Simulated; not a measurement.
With DFT-PBE with PAW potentials, Ni in the fcc (Cu type) structure (Fm-3m) relaxes to a = 3.519 Å. Ni has 12 nearest neighbours from 2.49 Å (cuboctahedral).

Electronic character: metallic (no gap). The magnetic state found is ferromagnetic. The net moment is 0.64 μB per atom.

The bulk modulus is 200 GPa. The relaxed-ion elastic constants in GPa are C11 = 277, C12 = 159, C44 = 132. The elastic constants imply a Debye temperature near 490 K.

Measured, for comparison: a (Å) 3.508 [static lattice; 0 K; as given in Daniel Mejia-Rodriguez, S. B. Trickey, Physical review. B. (2018), arXiv:1807.09216] against 3.519; B₀ (GPa) 192 [static lattice; 0 K; as given in Daniel Mejia-Rodriguez, S. B. Trickey, Physical review. B. (2018), arXiv:1807.09216] against 200; C11 (GPa) 261 [0 K or low temperature; 0 K; as given in Changle Li, Song Lu, Levente Vitos, Scripta Materialia (2021), arXiv:2102.01972] against 277. The calculation is for a static lattice.

The PBE relaxation kept the symmetry of its start. The final state is ferromagnetic, chosen from 3 collinear starts compared on coarse meshes (ties went to the first, and starts can fall back to one state), not a proven ground state. Textbook magnetic order: ferromagnetic. As this level gives no gap, shear constants depend on the k-mesh and smearing (Fermi–Dirac, 0.1 eV here). On the denser mesh and wider smearing of the elastic run this cell carries a stress of 0.4 GPa.

Potentials: the later of the program's two PAW sets.
